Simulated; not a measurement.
**LiC+ (singlet): PBE, r2SCAN, B97M-V, PBE0, B3LYP, wB97M-V, B2PLYP, RPA-PBE over vertical gaps between states, cc-pVQZ**

Aim: run LiC+ (singlet) with these functionals over vertical gaps between states, and hold them against the top wave-function level at the same points.

The runs use an electronic-structure code, Gaussian basis; cc-pVQZ, all electrons in the functionals, frozen cores in the correlation of double hybrids and RPA.

To be run: PBE, r2SCAN, B97M-V, PBE0, B3LYP, wB97M-V, B2PLYP, RPA-PBE, at charge 1, singlet; charge 1, triplet.

10 further runs of the same task are left out: 2 for a known fault of the program, 4 that didn't finish, 4 set aside as unsound or not needed. Runs told in other sessions of the task aren't counted.

## Step 1: What is computed

The geometry is a PBE0/def2-TZVP stationary point (not a proven minimum).

2 atoms, charge 1, spin multiplicity 1.

Atoms are counted from 1 here; the program's logs count them from 0.

Bond lengths: C1–Li2 2.292 Å.

No dispersion term is added; B97M-V, wB97M-V hold VV10 nonlocal correlation. B3LYP takes the VWN-RPA correlation.

The geometry shown and the zero of energy belong to the point charge 1, singlet. The yardstick, UCCSD(T), and other wave-function levels (R restricted, U unrestricted, valence and pair active spaces) come from earlier runs.

## Step 2: PBE, charge 1, singlet

The input, in.yaml:

```yaml
crystal:
  periodic: [false, false, false]
  atoms:
    - {symbol: C, position_ang: [0.000000, 0.000000, 0.000000]}
    - {symbol: Li, position_ang: [0.000000, 0.000000, 2.292400]}
basis:
  gaussian: {orbitals: cc-pVQZ}
total_charge: 1
magnetization: {spin_polarized: true, initial_magnetization: 0}
hamiltonian: {xc: {name: PBE}}
output: {orbitals: {seedname: orbitals}}
```

Command:

```bash
> dft run in.yaml --threads 1 --pin off --events-out ev --progress --plain --max-ram 2393MiB
```

Standard output:

```text
Functional definition: PBE
  name "PBE"
  cite "Perdew, Burke & Ernzerhof, Phys. Rev. Lett. 77, 3865 (1996) doi:10.1103/PhysRevLett.77.3865"
  parent pbe
  parameter kappa = 0.804
  parameter beta = 0.06672455060314922
  exchange = pbe_x(kappa = kappa, mu = beta*pi^2/3)
  correlation = pbe_c(beta = beta)
330 factors; their error is unknown
mean field evaluation 1: about -1222.3444 eV, gradient 2.1e1 eV
mean field evaluation 2: about -1221.7682 eV, gradient 1.8e1 eV
mean field evaluation 4: about -1223.7587 eV, gradient 6.6e0 eV
mean field evaluation 8: about -1225.1419 eV, gradient 3.1e0 eV
mean field evaluation 16: about -1225.1733 eV, gradient 1.8e-5 eV
mean field evaluation 32: about -1226.1767 eV, gradient 1.2e-5 eV
mean field evaluation 64: about -1225.4931 eV, gradient 1.3e-1 eV
mean field evaluation 96: about -1226.1072 eV, gradient 1.5e-3 eV
mean field evaluation 128: about -1225.9325 eV, gradient 4.7e0 eV
mean field -1226.17666265 eV, -45.0611612199 hartree, gradient 2.1e-6 eV, S^2 0.965298; 17 other end points of the search recorded, 0 dependent functions left out
reference -1226.17669710 eV, -45.0611624860 hartree; 4, 4 occupied and 106, 106 virtual orbitals, 330 factors
Total energy: -1226.17669710 eV, -45.0611624860 hartree
```

It took 14 s on 1 thread of Arm Neoverse V1, shared host.

From the report: ⟨S²⟩ of the determinant 0.965 (pure singlet: 0.00). The determinant of PBE (⟨S²⟩ 0.97) is far from a pure spin state, so its energy mixes those of several spin states; that is harmless only where they are near-degenerate.

## Step 3: PBE, charge 1, triplet

in.yaml, as its differences from that of step 2:

```diff
@@ -8,3 +8,3 @@
 total_charge: 1
-magnetization: {spin_polarized: true, initial_magnetization: 0}
+magnetization: {spin_polarized: true, initial_magnetization: 2}
 hamiltonian: {xc: {name: PBE}}
```

The command is unchanged.

Standard output:

```text
Functional definition: PBE
  name "PBE"
  cite "Perdew, Burke & Ernzerhof, Phys. Rev. Lett. 77, 3865 (1996) doi:10.1103/PhysRevLett.77.3865"
  parent pbe
  parameter kappa = 0.804
  parameter beta = 0.06672455060314922
  exchange = pbe_x(kappa = kappa, mu = beta*pi^2/3)
  correlation = pbe_c(beta = beta)
330 factors; their error is unknown
mean field evaluation 1: about -1223.9255 eV, gradient 2.1e1 eV
mean field evaluation 2: about -1224.5182 eV, gradient 1.7e1 eV
mean field evaluation 4: about -1226.5036 eV, gradient 4.7e-1 eV
mean field evaluation 8: about -1226.4961 eV, gradient 1.9e-3 eV
mean field evaluation 16: about -1226.3680 eV, gradient 5.0e0 eV
mean field evaluation 32: about -1226.4960 eV, gradient 9.5e-2 eV
mean field -1226.49613646 eV, -45.0729016661 hartree, gradient 3.1e-5 eV, S^2 2.002467; 7 other end points of the search recorded, 0 dependent functions left out
reference -1226.49617265 eV, -45.0729029958 hartree; 5, 3 occupied and 105, 107 virtual orbitals, 330 factors
Total energy: -1226.49617265 eV, -45.0729029958 hartree
```

Run time: 6 s. Hardware: 1 thread of Arm Neoverse V1, shared host.

From the report: ⟨S²⟩ of the determinant 2.002 (pure triplet: 2.00).

From charge 1, singlet: -7.4 kcal/mol.

## Step 4: r2SCAN, charge 1, singlet

The input, in.yaml:

```yaml
crystal:
  periodic: [false, false, false]
  atoms:
    - {symbol: C, position_ang: [0.000000, 0.000000, 0.000000]}
    - {symbol: Li, position_ang: [0.000000, 0.000000, 2.292400]}
basis:
  gaussian: {orbitals: cc-pVQZ}
total_charge: 1
magnetization: {spin_polarized: true, initial_magnetization: 0}
hamiltonian: {xc: {name: r2SCAN}}
```

The command is unchanged.

Standard output:

```text
Functional definition: r2SCAN
  name "r2SCAN"
  cite "Furness, Kaplan, Ning, Perdew & Sun, J. Phys. Chem. Lett. 11, 8208 (2020) doi:10.1021/acs.jpclett.0c02405"
  cite "Furness, Kaplan, Ning, Perdew & Sun, J. Phys. Chem. Lett. 11, 9248 (2020) doi:10.1021/acs.jpclett.0c03077"
  parent r2scan
  parameter k0 = 0.174
  parameter k1 = 0.065
  parameter a1 = 4.9479
  exchange = r2scan_x(k0 = k0, k1 = k1, a1 = a1)
  correlation = r2scan_c
330 factors; their error is unknown
mean field evaluation 1: about -1224.3596 eV, gradient 1.8e1 eV
mean field evaluation 2: about -1225.3953 eV, gradient 1.3e1 eV
mean field evaluation 4: about -1226.3762 eV, gradient 1.5e-1 eV
mean field evaluation 8: about -1226.3682 eV, gradient 7.9e-4 eV
mean field evaluation 16: about -1226.6275 eV, gradient 1.8e0 eV
mean field evaluation 32: about -1227.6511 eV, gradient 7.6e-5 eV
mean field evaluation 64: about -1226.7664 eV, gradient 1.3e1 eV
mean field evaluation 96: about -1227.2867 eV, gradient 2.2e0 eV
mean field -1227.65110727 eV, -45.1153460605 hartree, gradient 3.8e-6 eV, S^2 0.984063; 13 other end points of the search recorded, 0 dependent functions left out
reference -1227.65111871 eV, -45.1153464809 hartree; 4, 4 occupied and 106, 106 virtual orbitals, 330 factors
Total energy: -1227.65111871 eV, -45.1153464809 hartree
```

Run time: 25 s. Hardware: 1 thread of Arm Neoverse V1, shared host.

From the report: ⟨S²⟩ of the determinant 0.984 (pure singlet: 0.00). The determinant of r2SCAN (⟨S²⟩ 0.98) is far from a pure spin state, so its energy mixes those of several spin states; that is harmless only where they are near-degenerate.

## Step 5: r2SCAN, charge 1, triplet

in.yaml, as its differences from that of step 4:

```diff
@@ -8,3 +8,4 @@
 total_charge: 1
-magnetization: {spin_polarized: true, initial_magnetization: 0}
+magnetization: {spin_polarized: true, initial_magnetization: 2}
 hamiltonian: {xc: {name: r2SCAN}}
+output: {forces: true}
```

The command is unchanged.

Standard output:

```text
Functional definition: r2SCAN
  name "r2SCAN"
  cite "Furness, Kaplan, Ning, Perdew & Sun, J. Phys. Chem. Lett. 11, 8208 (2020) doi:10.1021/acs.jpclett.0c02405"
  cite "Furness, Kaplan, Ning, Perdew & Sun, J. Phys. Chem. Lett. 11, 9248 (2020) doi:10.1021/acs.jpclett.0c03077"
  parent r2scan
  parameter k0 = 0.174
  parameter k1 = 0.065
  parameter a1 = 4.9479
  exchange = r2scan_x(k0 = k0, k1 = k1, a1 = a1)
  correlation = r2scan_c
330 factors; their error is unknown
mean field evaluation 1: about -1226.2561 eV, gradient 1.8e1 eV
mean field evaluation 2: about -1227.5670 eV, gradient 1.0e1 eV
mean field evaluation 4: about -1228.1381 eV, gradient 2.5e-1 eV
mean field evaluation 8: about -1228.1297 eV, gradient 6.1e-3 eV
mean field evaluation 16: about -1228.1270 eV, gradient 2.0e-1 eV
mean field evaluation 32: about -1227.8568 eV, gradient 7.3e0 eV
mean field -1228.12966034 eV, -45.1329325613 hartree, gradient 1.6e-5 eV, S^2 2.005646; 3 other end points of the search recorded, 0 dependent functions left out
the calculation of the forces begins
reference -1228.12967130 eV, -45.1329329641 hartree; 5, 3 occupied and 105, 107 virtual orbitals, 330 factors
Total energy: -1228.12967130 eV, -45.1329329641 hartree
Atom 0 at     0.000000     0.000000     0.000000 Å, force    -0.000000    -0.000000    -0.052896 eV/Å
Atom 1 at     0.000000     0.000000     2.292400 Å, force     0.000000     0.000000     0.052896 eV/Å
Dipole moment:     0.000000     0.000000     1.215599 e Å
```

It took 6 s on 1 thread of Arm Neoverse V1, shared host.

From the report: ⟨S²⟩ of the determinant 2.006 (pure triplet: 2.00).

From charge 1, singlet: -11.0 kcal/mol.

## Step 6: B97M-V, charge 1, singlet

in.yaml, as its differences from that of step 5:

```diff
@@ -8,4 +8,3 @@
 total_charge: 1
-magnetization: {spin_polarized: true, initial_magnetization: 2}
-hamiltonian: {xc: {name: r2SCAN}}
-output: {forces: true}
+magnetization: {spin_polarized: true, initial_magnetization: 0}
+hamiltonian: {xc: {name: B97M-V}}
```

Launched as before.

Standard output:

```text
Functional definition: B97M-V
  name "B97M-V"
  cite "Mardirossian & Head-Gordon, J. Chem. Phys. 142, 074111 (2015) doi:10.1063/1.4907719"
  cite "Becke, J. Chem. Phys. 107, 8554 (1997) doi:10.1063/1.475007"
  cite "Vydrov & Van Voorhis, J. Chem. Phys. 133, 244103 (2010) doi:10.1063/1.3521275"
  # Of w^i u^j: cxij and so on, Table III.
  parameter cx00 = 1.000
  parameter cx01 = 1.308
  parameter cx02 = 1.901
  parameter cx10 = 0.416
  parameter cx11 = 3.070
  parameter css00 = 1.000
  parameter css02 = -1.855
  parameter css10 = -5.668
  parameter css32 = -20.497
  parameter css42 = -20.364
  parameter cos00 = 1.000
  parameter cos01 = 1.573
  parameter cos03 = -6.298
  parameter cos10 = 2.535
  parameter cos32 = -6.427
  parameter b = 6.0
  parameter c = 0.01
  gx(w, u) = cx00 + cx01*u + cx02*u^2 + (cx10 + cx11*u)*w
  gss(w, u) = css00 + css02*u^2 + css10*w + (css32*w^3 + css42*w^4)*u^2
  gos(w, u) = cos00 + cos01*u + cos03*u^3 + cos10*w + cos32*w^3*u^2
  exchange = spin_sum(e_x_unif_s*gx(b97_w, b97_u_x))
  correlation = spin_sum(e_c_pw_mod_same_spin*gss(b97_w, b97_u_same))
      + integral(e_c_pw_mod_opposite_spin*gos(b97_w_opposite, b97_u_opposite)) + vv10(b, c)
330 factors; their error is unknown
mean field evaluation 1: about -1226.2942 eV, gradient 1.7e1 eV
mean field evaluation 2: about -1226.9031 eV, gradient 1.4e1 eV
mean field evaluation 4: about -1228.3244 eV, gradient 2.8e-1 eV
mean field evaluation 8: about -1228.3151 eV, gradient 1.4e-3 eV
mean field evaluation 16: about -1228.4725 eV, gradient 1.4e0 eV
mean field evaluation 32: about -1228.3022 eV, gradient 1.3e0 eV
mean field evaluation 64: about -1228.4889 eV, gradient 1.1e1 eV
mean field evaluation 96: about -1228.9161 eV, gradient 7.9e-1 eV
mean field -1228.98861877 eV, -45.1644987014 hartree, gradient 1.0e-5 eV, S^2 0.933625; 13 other end points of the search recorded, 0 dependent functions left out
reference -1228.98866899 eV, -45.1645005469 hartree; 4, 4 occupied and 106, 106 virtual orbitals, 330 factors
Total energy: -1228.98866899 eV, -45.1645005469 hartree
```

It took 34 s on 1 thread of Arm Neoverse V1, shared host.

From the report: ⟨S²⟩ of the determinant 0.934 (pure singlet: 0.00). The determinant of B97M-V (⟨S²⟩ 0.93) is far from a pure spin state, so its energy mixes those of several spin states; that is harmless only where they are near-degenerate.

## Step 7: B97M-V, charge 1, triplet

in.yaml, as its differences from that of step 6:

```diff
@@ -8,3 +8,3 @@
 total_charge: 1
-magnetization: {spin_polarized: true, initial_magnetization: 0}
+magnetization: {spin_polarized: true, initial_magnetization: 2}
 hamiltonian: {xc: {name: B97M-V}}
```

The command is unchanged.

Standard output:

```text
Functional definition: B97M-V
  name "B97M-V"
  cite "Mardirossian & Head-Gordon, J. Chem. Phys. 142, 074111 (2015) doi:10.1063/1.4907719"
  cite "Becke, J. Chem. Phys. 107, 8554 (1997) doi:10.1063/1.475007"
  cite "Vydrov & Van Voorhis, J. Chem. Phys. 133, 244103 (2010) doi:10.1063/1.3521275"
  # Of w^i u^j: cxij and so on, Table III.
  parameter cx00 = 1.000
  parameter cx01 = 1.308
  parameter cx02 = 1.901
  parameter cx10 = 0.416
  parameter cx11 = 3.070
  parameter css00 = 1.000
  parameter css02 = -1.855
  parameter css10 = -5.668
  parameter css32 = -20.497
  parameter css42 = -20.364
  parameter cos00 = 1.000
  parameter cos01 = 1.573
  parameter cos03 = -6.298
  parameter cos10 = 2.535
  parameter cos32 = -6.427
  parameter b = 6.0
  parameter c = 0.01
  gx(w, u) = cx00 + cx01*u + cx02*u^2 + (cx10 + cx11*u)*w
  gss(w, u) = css00 + css02*u^2 + css10*w + (css32*w^3 + css42*w^4)*u^2
  gos(w, u) = cos00 + cos01*u + cos03*u^3 + cos10*w + cos32*w^3*u^2
  exchange = spin_sum(e_x_unif_s*gx(b97_w, b97_u_x))
  correlation = spin_sum(e_c_pw_mod_same_spin*gss(b97_w, b97_u_same))
      + integral(e_c_pw_mod_opposite_spin*gos(b97_w_opposite, b97_u_opposite)) + vv10(b, c)
330 factors; their error is unknown
mean field evaluation 1: about -1227.7092 eV, gradient 1.8e1 eV
mean field evaluation 2: about -1228.8244 eV, gradient 1.1e1 eV
mean field evaluation 4: about -1229.6434 eV, gradient 2.4e-1 eV
mean field evaluation 8: about -1229.6347 eV, gradient 2.8e-3 eV
mean field evaluation 16: about -1229.5010 eV, gradient 5.2e0 eV
mean field evaluation 32: about -1229.0647 eV, gradient 7.6e-1 eV
mean field -1229.63474324 eV, -45.1882433377 hartree, gradient 3.1e-5 eV, S^2 2.004363; 7 other end points of the search recorded, 0 dependent functions left out
reference -1229.63479270 eV, -45.1882451553 hartree; 5, 3 occupied and 105, 107 virtual orbitals, 330 factors
Total energy: -1229.63479270 eV, -45.1882451553 hartree
```

Wall time 13 s (1 thread of Arm Neoverse V1, shared host).

From the report: ⟨S²⟩ of the determinant 2.004 (pure triplet: 2.00).

From charge 1, singlet: -14.9 kcal/mol.

## Step 8: PBE0, charge 1, singlet

in.yaml, as its differences from that of step 7:

```diff
@@ -8,3 +8,4 @@
 total_charge: 1
-magnetization: {spin_polarized: true, initial_magnetization: 2}
-hamiltonian: {xc: {name: B97M-V}}
+magnetization: {spin_polarized: true, initial_magnetization: 0}
+hamiltonian: {xc: {name: PBE0}}
+output: {orbitals: {seedname: orbitals}}
```

The command is unchanged.

Standard output:

```text
Functional definition: PBE0
  name "PBE0"
  cite "Adamo & Barone, J. Chem. Phys. 110, 6158 (1999) doi:10.1063/1.478522"
  cite "Perdew, Burke & Ernzerhof, Phys. Rev. Lett. 77, 3865 (1996) doi:10.1103/PhysRevLett.77.3865"
  parent pbe
  parameter a = 0.25
  parameter kappa = 0.804
  parameter beta = 0.06672455060314922
  exchange = (1 - a)*pbe_x(kappa = kappa, mu = beta*pi^2/3) + a*exact_x
  correlation = pbe_c(beta = beta)
341 factors; their error is unknown
mean field evaluation 1: about -1223.6906 eV, gradient 1.7e1 eV
mean field evaluation 2: about -1224.8623 eV, gradient 1.0e1 eV
mean field evaluation 4: about -1225.5096 eV, gradient 3.0e-2 eV
mean field evaluation 8: about -1225.5017 eV, gradient 5.3e-4 eV
mean field evaluation 16: about -1226.5496 eV, gradient 3.4e-1 eV
mean field evaluation 32: about -1225.5096 eV, gradient 2.3e-2 eV
mean field -1226.54990934 eV, -45.0748777828 hartree, gradient 6.7e-6 eV, S^2 0.969228; 6 other end points of the search recorded, 0 dependent functions left out
reference -1226.54993322 eV, -45.0748786604 hartree; 4, 4 occupied and 106, 106 virtual orbitals, 341 factors
Total energy: -1226.54993322 eV, -45.0748786604 hartree
```

Run time: 6 s. Hardware: 1 thread of Arm Neoverse V1, shared host.

From the report: ⟨S²⟩ of the determinant 0.969 (pure singlet: 0.00). The determinant of PBE0 (⟨S²⟩ 0.97) is far from a pure spin state, so its energy mixes those of several spin states; that is harmless only where they are near-degenerate.

## Step 9: PBE0, charge 1, triplet

in.yaml, as its differences from that of step 8:

```diff
@@ -8,4 +8,4 @@
 total_charge: 1
-magnetization: {spin_polarized: true, initial_magnetization: 0}
+magnetization: {spin_polarized: true, initial_magnetization: 2}
 hamiltonian: {xc: {name: PBE0}}
-output: {orbitals: {seedname: orbitals}}
+output: {forces: true, orbitals: {seedname: orbitals}}
```

The command is unchanged.

Standard output:

```text
Functional definition: PBE0
  name "PBE0"
  cite "Adamo & Barone, J. Chem. Phys. 110, 6158 (1999) doi:10.1063/1.478522"
  cite "Perdew, Burke & Ernzerhof, Phys. Rev. Lett. 77, 3865 (1996) doi:10.1103/PhysRevLett.77.3865"
  parent pbe
  parameter a = 0.25
  parameter kappa = 0.804
  parameter beta = 0.06672455060314922
  exchange = (1 - a)*pbe_x(kappa = kappa, mu = beta*pi^2/3) + a*exact_x
  correlation = pbe_c(beta = beta)
341 factors; their error is unknown
mean field evaluation 1: about -1225.2484 eV, gradient 1.7e1 eV
mean field evaluation 2: about -1226.5197 eV, gradient 8.4e0 eV
mean field evaluation 4: about -1226.9094 eV, gradient 1.4e-1 eV
mean field evaluation 8: about -1226.9019 eV, gradient 2.8e-3 eV
mean field evaluation 16: about -1226.5264 eV, gradient 3.8e0 eV
mean field -1226.90190848 eV, -45.0878135128 hartree, gradient 6.8e-6 eV, S^2 2.003260; 1 other end points of the search recorded, 0 dependent functions left out
the calculation of the forces begins
reference -1226.90193347 eV, -45.0878144312 hartree; 5, 3 occupied and 105, 107 virtual orbitals, 341 factors
Total energy: -1226.90193347 eV, -45.0878144312 hartree
Atom 0 at     0.000000     0.000000     0.000000 Å, force    -0.000000     0.000000     0.005754 eV/Å
Atom 1 at     0.000000     0.000000     2.292400 Å, force     0.000000    -0.000000    -0.005754 eV/Å
Dipole moment:     0.000000     0.000000     1.211760 e Å
```

It took 2.4 s on 1 thread of Arm Neoverse V1, shared host.

From the report: ⟨S²⟩ of the determinant 2.003 (pure triplet: 2.00).

From charge 1, singlet: -8.1 kcal/mol.

The fields below are evaluated on a grid from the run's orbitals.

Frontier orbitals at PBE0/cc-pVQZ (alpha spin), with the share of their density that lies nearest to each atom:

```tsv
orbital	energy (eV)	lies on
HOMO-1	-14.37	C1 87 %; Li2 13 %
HOMO	-13.84	C1 97 %
LUMO	-10.14	C1 95 %
```

ELF in a plane through or near 2 of the atoms.

Ten even steps from '0' (0.00) to '9' (1.00):
```
0000000000000000000000000000
0000000000000000000000000000
0000000000000000000000000000
0000000000000000000000000000
0000000000000000000000000000
0000011111112221000000000000
0000234432345552000000000000
0002567763478761038840000000
0013678861279861399994000000
0014789935269960599995000000
0014789937469960699995000000
0013678860179861499994000000
0002567753468761046740000000
0001234432345542000000000000
0000011111112221000000000000
0000000000000000000000000000
0000000000000000000000000000
0000000000000000000000000000
0000000000000000000000000000
0000000000000000000000000000
```
The map spans 7.5 Å across and 5.2 Å up, centred on the molecule. Atoms in the plane (x, y in Å): C1 (-1.1, 0.0), Li2 (1.1, 0.0).

On the surface of density 0.002 e/bohr³ the electrostatic potential runs from 4.49 V near C1 to 15.65 V near Li2.

The spin density lies nearest to C1 93 %; Li2 7 %.

## Step 10: B3LYP, charge 1, singlet

The input, in.yaml:

```yaml
crystal:
  periodic: [false, false, false]
  atoms:
    - {symbol: C, position_ang: [0.000000, 0.000000, 0.000000]}
    - {symbol: Li, position_ang: [0.000000, 0.000000, 2.292400]}
basis:
  gaussian: {orbitals: cc-pVQZ}
total_charge: 1
magnetization: {spin_polarized: true, initial_magnetization: 0}
hamiltonian: {xc: {name: B3LYP}}
```

Same command.

Standard output:

```text
Functional definition: B3LYP
  name "B3LYP"
  cite "Stephens, Devlin, Chabalowski & Frisch, J. Phys. Chem. 98, 11623 (1994) doi:10.1021/j100096a001"
  cite "Becke, Phys. Rev. A 38, 3098 (1988) doi:10.1103/PhysRevA.38.3098"
  cite "Lee, Yang & Parr, Phys. Rev. B 37, 785 (1988) doi:10.1103/PhysRevB.37.785"
  cite "Vosko, Wilk & Nusair, Can. J. Phys. 58, 1200 (1980) doi:10.1139/p80-159"
  parameter a0 = 0.2
  parameter ax = 0.72
  parameter ac = 0.81
  exchange = (1 - a0 - ax)*slater_x + ax*b88_x + a0*exact_x
  correlation = (1 - ac)*vwn_rpa_c + ac*lyp_c
330 factors; their error is unknown
mean field evaluation 1: about -1225.6525 eV, gradient 1.9e1 eV
mean field evaluation 2: about -1226.6222 eV, gradient 1.3e1 eV
mean field evaluation 4: about -1227.8042 eV, gradient 4.1e-2 eV
mean field evaluation 8: about -1227.7958 eV, gradient 8.6e-4 eV
mean field evaluation 16: about -1228.6274 eV, gradient 1.3e0 eV
mean field evaluation 32: about -1227.7958 eV, gradient 6.5e-2 eV
mean field -1228.69898475 eV, -45.1538548474 hartree, gradient 7.7e-6 eV, S^2 0.958915; 6 other end points of the search recorded, 0 dependent functions left out
reference -1228.69915662 eV, -45.1538611636 hartree; 4, 4 occupied and 106, 106 virtual orbitals, 330 factors
Total energy: -1228.69915662 eV, -45.1538611636 hartree
```

Wall time 6 s (1 thread of Arm Neoverse V1, shared host).

From the report: ⟨S²⟩ of the determinant 0.959 (pure singlet: 0.00). The determinant of B3LYP (⟨S²⟩ 0.96) is far from a pure spin state, so its energy mixes those of several spin states; that is harmless only where they are near-degenerate.

[end of part 1 of 2]
